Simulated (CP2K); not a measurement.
# HF/3-21G run of C2H2O (ethenone)

What is the vertical ionisation energy of C2H2O (ethenone) at HF/3-21G? 

Program for the calculation: CP2K 2026.2.

1 further run of the same task is left out (set aside as unsound or not needed).

**The experiment to reproduce.**

NIST CCCBDB quotes, for the gas: dipole moment 1.42 D.

The runs below are set against these values where they give the same quantity.

### Step 1. The system as given

The species is C2H2O (5 atoms), meant as a singlet with charge 0. SMILES: `C=C=O`. Geometry: relaxed at PBE0-D4/def2-TZVP.

Bond lengths: C1–C2 1.307 Å, C2–O3 1.156 Å, C1–H4 1.080 Å, C1–H5 1.080 Å. Angles: C1–C2–O3 180.0°, C2–C1–H4 119.5°, C2–C1–H5 119.5°, H4–C1–H5 121.1°.

### Step 2. A single-point energy at HF/3-21G

The input, job.inp:

```
&GLOBAL
    PROJECT_NAME job
    RUN_TYPE ENERGY
    PRINT_LEVEL MEDIUM
&END

&FORCE_EVAL
    METHOD QS
    &DFT
        BASIS_SET_FILE_NAME ./3_21g.basis
        POTENTIAL_FILE_NAME POTENTIAL
        &QS
            METHOD GAPW
            EPS_DEFAULT 1.0E-10
        &END
        &MGRID
            CUTOFF 280
            REL_CUTOFF 50
            NGRIDS 4
        &END
        &POISSON
            PERIODIC NONE
            POISSON_SOLVER WAVELET
        &END
        &SCF
            SCF_GUESS ATOMIC
            EPS_SCF 1.0E-07
            MAX_SCF 150
            ADDED_MOS 5
            &DIAGONALIZATION
                ALGORITHM STANDARD
            &END
            &MIXING
                METHOD DIRECT_P_MIXING
                ALPHA 0.4
            &END
        &END
        &XC
            &XC_FUNCTIONAL NONE
            &END
            &HF
                FRACTION 1
                &SCREENING
                    EPS_SCHWARZ 1.0E-10
                &END
                &MEMORY
                    MAX_MEMORY 1050
                &END
            &END
        &END
        &PRINT
            &MOMENTS
                PERIODIC F
                REFERENCE COM
                MAX_MOMENT 1
            &END
            &MO ON
                ENERGIES T
                OCCUPATION_NUMBERS T
                NDIGITS 6
                &EACH
                    QS_SCF 0
                &END
                ADD_LAST NUMERIC
            &END
            &LOWDIN ON
            &END
            &HIRSHFELD OFF
            &END
            &MO_MOLDEN ON
                NDIGITS 8
            &END
        &END
    &END
    &SUBSYS
        &CELL
            ABC 12.5 12.5 12.5
            PERIODIC NONE
        &END
        &COORD
            C      5.825750     6.381800     5.882500
            C      6.722850     5.673000     6.515700
            O      7.516550     5.045800     7.075900
            H      4.983450     5.885500     5.424100
            H      5.939050     7.454200     5.826400
        &END
        &KIND C
            BASIS_SET 3-21G
            POTENTIAL ALL
            LEBEDEV_GRID 194
            RADIAL_GRID 100
        &END
        &KIND O
            BASIS_SET 3-21G
            POTENTIAL ALL
            LEBEDEV_GRID 194
            RADIAL_GRID 100
        &END
        &KIND H
            BASIS_SET 3-21G
            POTENTIAL ALL
            LEBEDEV_GRID 194
            RADIAL_GRID 100
        &END
    &END
&END
```

Started as:

```bash
$ OMP_NUM_THREADS=1 cp2k.psmp job.inp > job.out
```

Log:

```text
CP2K| version string:                                       CP2K version 2026.2
[...]
 GLOBAL| Method name                                                        CP2K
[...]
 GLOBAL| Run type                                                         ENERGY
[...]
 DFT| Spin restricted Kohn-Sham (RKS) calculation                            RKS
 DFT| Multiplicity                                                             1
[...]
 DFT| Charge                                                                   0
[...]
 QS| Method:                                                                GAPW
[...]
 QS| Density cutoff [a.u.]:                                                140.0
[...]
 QS| Relative density cutoff [a.u.]:                                        25.0
[...]
                             - Atoms:                                          5
[...]
                             - Spherical basis functions:                     31
[...]
 Number of electrons:                                                         22
[...]
     1 P_Mix/Diag. 0.40E+00    1.1     0.78722147      -151.7576945506 -1.52E+02
[...]
    19 DIIS/Diag.  0.12E-06    0.6     0.00000006      -150.8771032751 -3.41E-13
  *** SCF run converged in    19 steps ***
[...]
  Overlap energy of the core charge distribution:               0.00001750854037
  Self energy of the core charge distribution:               -133.95656138370975
  Core Hamiltonian energy:                                    -19.73580514830734
  Hartree energy:                                              45.33743883014969
  Exchange-correlation energy:                                  0.00000000000000
  Hartree-Fock Exchange energy:                               -19.16636464100326
[...]
                     Mulliken Population Analysis
 #  Atom  Element  Kind  Atomic population                           Net charge
       1     C        1          6.556132                             -0.556132
       2     C        1          5.451164                              0.548836
       3     O        2          8.546780                             -0.546780
       4     H        3          0.722953                              0.277047
       5     H        3          0.722970                              0.277030
 # Total charge                             22.000000                 -0.000000
[...]
  Dipole moment [Debye]
    X= -0.1191934E+01 Y=  0.9419154E+00 Z= -0.8411854E+00  Total=      1.7365208
 ENERGY| Total FORCE_EVAL ( QS ) energy [hartree]           -150.877103275121101
[...]
```

Wall time 14 s (1 thread of Arm Neoverse V2, shared host); peak memory 0.74 GiB.

### Step 3. The doublet cation

The input, molecule.xyz:

```xyz
5

C     -0.361800     0.279000    -0.270700
C      0.535300    -0.429800     0.362500
O      1.329000    -1.057000     0.922700
H     -1.204100    -0.217300    -0.729100
H     -0.248500     1.351400    -0.326800
```

The input, mol.inp:

```
&GLOBAL
    PROJECT_NAME mol
    RUN_TYPE ENERGY
    PRINT_LEVEL MEDIUM
&END GLOBAL

&FORCE_EVAL
    METHOD Quickstep
    &DFT
        BASIS_SET_FILE_NAME ./3_21g.basis
        POTENTIAL_FILE_NAME POTENTIAL
        CHARGE 1
        MULTIPLICITY 2
        SPIN_POLARIZED T
        # Quickstep
        &QS
            METHOD GAPW
            EPS_DEFAULT 1.0E-10
        &END QS
        &MGRID
            CUTOFF 280
            REL_CUTOFF 50
            NGRIDS 4
        &END MGRID
        &POISSON
            PERIODIC NONE
            POISSON_SOLVER WAVELET
        &END POISSON
        &SCF
            SCF_GUESS ATOMIC
            EPS_SCF 1.0E-06
            MAX_SCF 50
            &OT
                MINIMIZER DIIS
                PRECONDITIONER FULL_SINGLE_INVERSE
            &END OT
            &OUTER_SCF
                EPS_SCF 1.0E-06
                MAX_SCF 5
            &END OUTER_SCF
        &END SCF
        &XC
            &XC_FUNCTIONAL NONE
            &END XC_FUNCTIONAL
            # exact exchange
            &HF
                FRACTION 1
                &SCREENING
                    EPS_SCHWARZ 1.0E-10
                &END SCREENING
                &MEMORY
                    MAX_MEMORY 1050
                &END MEMORY
            &END HF
        &END XC
        &PRINT
            &MOMENTS
                PERIODIC F
                REFERENCE COM
                MAX_MOMENT 1
            &END MOMENTS
            &MO_CUBES
                NLUMO 3
                NHOMO -1
                WRITE_CUBE F
            &END MO_CUBES
            &LOWDIN ON
            &END LOWDIN
            &HIRSHFELD OFF
            &END HIRSHFELD
        &END PRINT
    &END DFT
    # atoms, cell and kinds
    &SUBSYS
        # vacuum box
        &CELL
            ABC 12.5 12.5 12.5
            PERIODIC NONE
        &END CELL
        &TOPOLOGY
            COORD_FILE_NAME molecule.xyz
            COORD_FILE_FORMAT XYZ
            &CENTER_COORDINATES
            &END CENTER_COORDINATES
        &END TOPOLOGY
        &KIND C
            BASIS_SET 3-21G
            POTENTIAL ALL
            LEBEDEV_GRID 194
            RADIAL_GRID 100
        &END KIND
        &KIND O
            BASIS_SET 3-21G
            POTENTIAL ALL
            LEBEDEV_GRID 194
            RADIAL_GRID 100
        &END KIND
        &KIND H
            BASIS_SET 3-21G
            POTENTIAL ALL
            LEBEDEV_GRID 194
            RADIAL_GRID 100
        &END KIND
    &END SUBSYS
&END FORCE_EVAL
```

Started as:

```bash
$ OMP_NUM_THREADS=1 cp2k.psmp -i mol.inp > mol.out 2>&1
```

Log:

```text
CP2K| version string:                                       CP2K version 2026.2
[...]
 GLOBAL| Method name                                                        CP2K
[...]
 GLOBAL| Run type                                                         ENERGY
[...]
 DFT| Spin unrestricted (spin-polarized) Kohn-Sham calculation               UKS
 DFT| Multiplicity                                                             2
[...]
 DFT| Charge                                                                   1
[...]
 QS| Method:                                                                GAPW
[...]
 QS| Density cutoff [a.u.]:                                                140.0
[...]
 QS| Relative density cutoff [a.u.]:                                        25.0
[...]
                             - Atoms:                                          5
[...]
                             - Spherical basis functions:                     31
[...]
 Number of electrons:                                                         11
[...]
     1 OT DIIS     0.80E-01    1.3     0.47314266      -147.2910661221 -1.47E+02
[...]
    28 OT DIIS     0.80E-01    0.8     0.00000099      -150.5646893648 -9.36E-11
  *** SCF run converged in    28 steps ***
[...]
  Overlap energy of the core charge distribution:               0.00001750854037
  Self energy of the core charge distribution:               -133.95656138370975
  Core Hamiltonian energy:                                    -20.21390632381936
  Hartree energy:                                              45.84260147582776
  Exchange-correlation energy:                                  0.00000000000000
  Hartree-Fock Exchange energy:                               -18.84433064950677
[...]
                     Mulliken Population Analysis
 #  Atom  Element  Kind  Atomic population (alpha,beta) Net charge  Spin moment
       1     C        1         3.653848     2.634626    -0.288474     1.019221
       2     C        1         2.386407     2.925239     0.688354    -0.538832
       3     O        2         4.467438     3.786958    -0.254395     0.680480
       4     H        3         0.246153     0.326585     0.427261    -0.080432
       5     H        3         0.246154     0.326592     0.427254    -0.080438
 # Total charge and spin       11.000000    10.000000     1.000000     1.000000
[...]
  Dipole moment [Debye]
    X= -0.2649448E+01 Y=  0.2093666E+01 Z= -0.1869994E+01  Total=      3.8600368
[...]
 HOMO - LUMO gap [eV] :   16.040083
 ENERGY| Total FORCE_EVAL ( QS ) energy [hartree]           -150.564689364765627
[...]
```

Wall time 1.9 min (1 thread of Arm Neoverse V2, shared host); peak memory 0.79 GiB.

### Step 4. Results

At HF/3-21G:

| quantity | value |
| --- | --- |
| singlet C2H2O: total energy | -150.87710 Eh |
| singlet C2H2O: dipole moment | 1.74 D |
| singlet C2H2O: HOMO energy | -9.72 eV |
| singlet C2H2O: LUMO energy | 3.75 eV |
| singlet C2H2O: HOMO–LUMO gap | 13.47 eV |
| doublet cation: total energy | -150.56469 Eh |
| doublet cation: HOMO energy (highest over α and β) | -20.28 eV |
| doublet cation: LUMO energy (lowest over α and β) | -7.30 eV |
| doublet cation: ⟨S²⟩ | 0.864 |
| vertical ionisation energy (to the doublet cation) | 8.501 eV |

What this shows: The vertical ionisation energy comes to 8.50 eV (196 kcal/mol). The negative HOMO energy of the first species, 9.72 eV, lies 1.22 eV above that difference. At HF/3-21G: Experiment gives 1.42 D for the dipole moment (NIST CCCBDB), so the computed value is 0.32 D (22 %) too high. ⟨S²⟩ (doublet cation) is 0.86 where a pure doublet has 0.75: the reference is spin-contaminated.
